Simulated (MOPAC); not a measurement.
# C2ClF3 (SMILES FC(F)=C(F)Cl) at PM6

What is the adiabatic ionisation energy of C2ClF3 at PM6? 

The calculation is run with MOPAC 23.2.5.

9 further runs of the same task are left out: 9 set aside as unsound or not needed.

**What was measured.**

CRC Handbook of Chemistry and Physics quotes, for the gas at 298.15 K: heat of formation -120.8 kcal/mol.

How close the calculation comes is told below.

## (1) The structure to begin with

C2ClF3: 6 atoms, total charge 0, spin state singlet. SMILES: `FC(F)=C(F)Cl`. All atoms were displaced at random from a relaxed shape. The run starts from this shape.

Bond lengths: F1–C2 1.313 Å, C2–F3 1.318 Å, C2–C4 1.343 Å, C4–F5 1.327 Å, C4–Cl6 1.704 Å. Angles: F1–C2–F3 112.5°, F1–C2–C4 124.0°, F3–C2–C4 123.5°, C2–C4–F5 121.7°, C2–C4–Cl6 123.1°, F5–C4–Cl6 115.2°.

## (2) A structure relaxation at PM6

mol.mop

```
pm6 disp cycles=300 mullik bonds gnorm=0.02 charge=0 aux(precision=6) t=10m threads=1
C2ClF3
FC(F)=C(F)Cl
F      0.744345    -1.678032     0.129569
C     -0.084923    -0.665778     0.239501
F     -1.173825    -0.977186     0.914442
C      0.161767     0.562826    -0.242168
F      1.282071     0.844807    -0.895757
Cl    -0.934228     1.858598    -0.090640
```

Launch:

```bash
$ mopac mol.mop
```

mol.out:

```text
MOPAC v23.2.5
PM6 CALCULATION RESULTS

 *  PM6        - The PM6 Hamiltonian to be used
 *
 *
 *
 *                 CHARGE ON SYSTEM = 0
 *
 *
 *
 *  THREADS=1  - MULTI-THREADING NOT USED
 *  CYCLES=    - DO A MAXIMUM OF 300 STEPS
 *  GNORM      - EXIT WHEN GRADIENT NORM DROPS BELOW 0.020
 *  AUX        - OUTPUT AUXILIARY INFORMATION
 *  DISP       - PRINT DISPERSION AND HYDROGEN BOND ENERGIES
 *  BONDS      - FINAL BOND-ORDER MATRIX TO BE PRINTED
 *  MULLIK     - THE MULLIKEN ANALYSIS TO BE PERFORMED
pm6 disp cycles=300 mullik bonds gnorm=0.02 charge=0 aux(precision=6) t=10m threads=1
 C2ClF3
 FC(F)=C(F)Cl
   ATOM   CHEMICAL          X               Y               Z
  NUMBER   SYMBOL      (ANGSTROMS)     (ANGSTROMS)     (ANGSTROMS)

     1       F          0.74434500  *  -1.67803200  *   0.12956900  *
     2       C         -0.08492300  *  -0.66577800  *   0.23950100  *
     3       F         -1.17382500  *  -0.97718600  *   0.91444200  *
     4       C          0.16176700  *   0.56282600  *  -0.24216800  *
     5       F          1.28207100  *   0.84480700  *  -0.89575700  *
     6      Cl         -0.93422800  *   1.85859800  *  -0.09064000  *

          CARTESIAN COORDINATES

    NO.       ATOM           X           Y           Z

     1         F          0.7443     -1.6780      0.1296
     2         C         -0.0849     -0.6658      0.2395
     3         F         -1.1738     -0.9772      0.9144
     4         C          0.1618      0.5628     -0.2422
     5         F          1.2821      0.8448     -0.8958
     6        Cl         -0.9342      1.8586     -0.0906

           Empirical Formula: C2 F3 Cl  =     6 atoms

      MOLECULAR POINT GROUP   :   Cs

      RHF CALCULATION, NO. OF DOUBLY OCCUPIED LEVELS = 18

          Geometry optimization using EF

          DIAGONAL MATRIX USED AS START HESSIAN

 CYCLE:     1 TIME:   0.004 TIME LEFT: 10.00M  GRAD.:    24.617 HEAT: -129.7410
 CYCLE:     2 TIME:   0.004 TIME LEFT: 10.00M  GRAD.:    21.375 HEAT: -129.9411
 CYCLE:     3 TIME:   0.000 TIME LEFT: 10.00M  GRAD.:    12.785 HEAT: -130.1787
 CYCLE:     4 TIME:   0.004 TIME LEFT: 10.00M  GRAD.:    14.733 HEAT: -130.2927
 CYCLE:     5 TIME:   0.000 TIME LEFT: 10.00M  GRAD.:     8.484 HEAT: -130.3516
 CYCLE:     6 TIME:   0.004 TIME LEFT: 10.00M  GRAD.:     5.622 HEAT: -130.3676
 CYCLE:     7 TIME:   0.000 TIME LEFT: 10.00M  GRAD.:     4.640 HEAT: -130.3806
 CYCLE:     8 TIME:   0.000 TIME LEFT: 10.00M  GRAD.:     5.749 HEAT: -130.3845
 CYCLE:     9 TIME:   0.000 TIME LEFT: 10.00M  GRAD.:     1.822 HEAT: -130.3988
 CYCLE:    10 TIME:   0.004 TIME LEFT: 10.00M  GRAD.:     1.175 HEAT: -130.4034
 CYCLE:    11 TIME:   0.000 TIME LEFT: 10.00M  GRAD.:     0.845 HEAT: -130.4056
 CYCLE:    12 TIME:   0.000 TIME LEFT: 10.00M  GRAD.:     0.460 HEAT: -130.4068
 CYCLE:    13 TIME:   0.004 TIME LEFT: 10.00M  GRAD.:     0.307 HEAT: -130.4072
 CYCLE:    14 TIME:   0.000 TIME LEFT: 10.00M  GRAD.:     0.247 HEAT: -130.4075
 CYCLE:    15 TIME:   0.000 TIME LEFT: 10.00M  GRAD.:     0.215 HEAT: -130.4078
 CYCLE:    16 TIME:   0.004 TIME LEFT: 10.00M  GRAD.:     0.138 HEAT: -130.4080
 CYCLE:    17 TIME:   0.000 TIME LEFT: 10.00M  GRAD.:     0.068 HEAT: -130.4081
 CYCLE:    18 TIME:   0.000 TIME LEFT: 10.00M  GRAD.:     0.037 HEAT: -130.4081
 CYCLE:    19 TIME:   0.004 TIME LEFT: 10.00M  GRAD.:     0.030 HEAT: -130.4081
 CYCLE:    20 TIME:   0.000 TIME LEFT: 10.00M  GRAD.:     0.029 HEAT: -130.4081
 CYCLE:    21 TIME:   0.000 TIME LEFT: 10.00M  GRAD.:     0.029 HEAT: -130.4081
 CYCLE:    22 TIME:   0.000 TIME LEFT: 10.00M  GRAD.:     0.029 HEAT: -130.4081
 CYCLE:    23 TIME:   0.004 TIME LEFT: 10.00M  GRAD.:     0.029 HEAT: -130.4081
 CYCLE:    24 TIME:   0.000 TIME LEFT: 10.00M  GRAD.:     0.034 HEAT: -130.4081
 CYCLE:    25 TIME:   0.000 TIME LEFT: 10.00M  GRAD.:     0.029 HEAT: -130.4081
 CYCLE:    26 TIME:   0.004 TIME LEFT: 10.00M  GRAD.:     0.030 HEAT: -130.4081
 CYCLE:    27 TIME:   0.000 TIME LEFT: 10.00M  GRAD.:     0.030 HEAT: -130.4081
 CYCLE:    28 TIME:   0.000 TIME LEFT: 10.00M  GRAD.:     0.029 HEAT: -130.4081
 CYCLE:    29 TIME:   0.004 TIME LEFT: 10.00M  GRAD.:     0.036 HEAT: -130.4081

 HEAT OF FORMATION IS ESSENTIALLY STATIONARY

 -------------------------------------------------------------------------------
 pm6 disp cycles=300 mullik bonds gnorm=0.02 charge=0 aux(precision=6) t=10m threads=1
 C2ClF3
 FC(F)=C(F)Cl

     GEOMETRY OPTIMISED USING EIGENVECTOR FOLLOWING (EF).
     SCF FIELD WAS ACHIEVED

                              PM6 CALCULATION

          FINAL HEAT OF FORMATION =       -130.40808 KCAL/MOL =    -545.62740 KJ/MOL

          TOTAL ENERGY            =     -44091.21101 KCAL/MOL = ELECTRONIC ENERGY + CORE-CORE REPULSION
          ENERGY OF ATOMS         =      43960.80293 KCAL/MOL
                              SUM =       -130.40808 KCAL/MOL
          DISPERSION ENERGY       =          0.00000 KCAL/MOL
                              SUM =       -130.40808 KCAL/MOL = FINAL HEAT OF FORMATION

          TOTAL ENERGY            =      -1911.97587 EV
          ELECTRONIC ENERGY       =      -4925.70645 EV
          CORE-CORE REPULSION     =       3013.73058 EV
          COSMO AREA              =        113.96 SQUARE ANGSTROMS
          COSMO VOLUME            =         99.47 CUBIC ANGSTROMS

          GRADIENT NORM           =          0.03650          =       0.01490 PER ATOM
          IONIZATION POTENTIAL    =         10.452379 EV
          HOMO LUMO ENERGIES (EV) =        -10.452 -0.507
          NO. OF FILLED LEVELS    =         18
          MOLECULAR WEIGHT        =        116.4702         POINT GROUP:  Cs

          MOLECULAR DIMENSIONS (Angstroms)

            Atom       Atom       Distance
           Cl     6    F     1     3.93119
            F     5    F     3     3.46757
           Cl     6    F     3     0.00137

          SCF CALCULATIONS        =         33

          WALL-CLOCK TIME         =      0.047 SECONDS
          COMPUTATION TIME        =      0.044 SECONDS

   ATOM   CHEMICAL          X               Y               Z
  NUMBER   SYMBOL      (ANGSTROMS)     (ANGSTROMS)     (ANGSTROMS)

     1       F          0.71008879  *  -1.70890151  *   0.16528960  *
     2       C         -0.06189244  *  -0.64770196  *   0.23465796  *
     3       F         -1.15447244  *  -0.97763015  *   0.89064164  *
     4       C          0.16639771  *   0.57571826  *  -0.25432119  *
     5       F          1.28513394  *   0.86298830  *  -0.91238507  *
     6      Cl         -0.94166053  *   1.85018614  *  -0.07730098  *

                             CARTESIAN COORDINATES

   1    F        0.710088785    -1.708901509     0.165289599
   2    C       -0.061892441    -0.647701958     0.234657960
   3    F       -1.154472439    -0.977630153     0.890641638
   4    C        0.166397714     0.575718263    -0.254321190
   5    F        1.285133940     0.862988299    -0.912385070
   6   Cl       -0.941660528     1.850186136    -0.077300981

           Empirical Formula: C2 F3 Cl  =     6 atoms

      MOLECULAR POINT GROUP   :   Cs

                  EIGENVALUES
 -43.47744 -43.38575 -43.11869 -28.69273 -26.18232 -21.99606 -19.65595 -19.31019
 -18.85591 -17.74742 -17.64685 -17.21999 -16.74239 -16.15600 -15.07521 -13.09603
 -11.90364 -10.45238  -0.50659  -0.25133   1.31439   1.90246   3.01758   3.30411
  85.83906  85.87582  85.90795  86.45348  86.45675

              NET ATOMIC CHARGES AND DIPOLE CONTRIBUTIONS

  ATOM NO.   TYPE          CHARGE      No. of ELECS.   s-Pop       p-Pop       d-Pop
    1          F          -0.080779        7.0808     1.96863     5.11214
    2          C           0.213870        3.7861     1.12179     2.66434
    3          F          -0.088686        7.0887     1.96864     5.12005
    4          C          -0.013844        4.0138     1.11277     2.90107
    5          F          -0.059640        7.0596     1.97018     5.08946
    6         Cl           0.029079        6.9709     1.98910     4.97466     0.00717
 DIPOLE           X         Y         Z       TOTAL
 POINT-CHG.    -0.358     0.387     0.065     0.531
 HYBRID         0.083    -0.134    -0.001     0.157
 SUM           -0.275     0.253     0.064     0.379

          ATOMIC ORBITAL ELECTRON POPULATIONS

     Atom    s        px        py        pz      x^2-y^2     xz        z^2       yz        xy
    1  F   1.96863   1.70311   1.44468   1.96435
    2  C   1.12179   0.83033   0.87096   0.96305
    3  F   1.96864   1.42799   1.92338   1.76867
    4  C   1.11277   0.90798   0.92702   1.06607
    5  F   1.97018   1.38261   1.93859   1.76825
    6 Cl   1.98910   1.56633   1.45961   1.94872   0.00156   0.00064   0.00114   0.00077   0.00306

          BONDING CONTRIBUTION OF EACH M.O.

  0.2119  0.1982  0.1697  1.3782  0.7182  1.4670  1.3813  0.9847  0.4503  0.1578
  0.5019  0.0737  0.5719  1.1410  1.1591  0.5509  0.1463  1.0397 -2.2685 -2.0495
 -2.0848 -2.0741 -1.8722 -1.9277 -0.0134 -0.0037 -0.0072 -0.0002 -0.0005

            (VALENCIES)   BOND ORDERS

     1  F     (1.104)     2  C 0.998     4  C 0.046     3  F 0.040     6 Cl 0.018

     2  C     (3.919)     4  C 1.825     1  F 0.998     3  F 0.996     6 Cl 0.061     5  F 0.040

     3  F     (1.099)     2  C 0.996     4  C 0.045     1  F 0.040     5  F 0.014

     4  C     (3.938)     2  C 1.825     6 Cl 1.027     5  F 0.995     1  F 0.046     3  F 0.045

     5  F     (1.093)     4  C 0.995     6 Cl 0.042     2  C 0.040     3  F 0.014

     6 Cl     (1.149)     4  C 1.027     2  C 0.061     5  F 0.042     1  F 0.018

           MULLIKEN POPULATION ANALYSIS

        MULLIKEN POPULATIONS AND CHARGES

      NO.  ATOM   POPULATION      CHARGE
        1    F     7.090115     -0.090115
        2    C     3.781024      0.218976
        3    F     7.098745     -0.098745
        4    C     4.153663     -0.153663
        5    F     7.064900     -0.064900
        6   Cl     6.811552      0.188448

 *                    *
 * JOB ENDED NORMALLY *
 *                    *

 TOTAL JOB TIME:             0.05 SECONDS

 == MOPAC DONE ==
```

Run time: 0.08 s. Hardware: 1 thread of Intel Xeon 6975P-C (Granite Rapids), shared host.

The path in brief:

| step | energy from the first frame kept (eV) | largest force (eV/Å) |
| --- | --- | --- |
| 0 | 0.0000 | 0.6767 |
| 2 | -0.0190 | 0.3650 |
| 4 | -0.0265 | 0.2166 |
| 6 | -0.0277 | 0.1274 |
| 8 | -0.0285 | 0.0492 |
| 10 | -0.0288 | 0.0208 |
| 12 | -0.0289 | 0.0072 |
| 14 | -0.0289 | 0.0056 |
| 16 | -0.0289 | 0.0016 |
| 18 | -0.0289 | 0.0010 |
| 20 | -0.0289 | 0.0009 |
| 22 | -0.0289 | 0.0009 |
| 24 | -0.0289 | 0.0010 |
| 26 | -0.0289 | 0.0011 |
| 28 | -0.0289 | 0.0014 |

After the run. Bond lengths: F1–C2 1.314 Å, C2–F3 1.316 Å, C2–C4 1.337 Å, C4–F5 1.329 Å, C4–Cl6 1.698 Å. Angles: F1–C2–F3 108.1°, F1–C2–C4 128.3°, F3–C2–C4 123.6°, C2–C4–F5 121.5°, C2–C4–Cl6 122.5°, F5–C4–Cl6 116.0°.

[end of part 1 of 2]
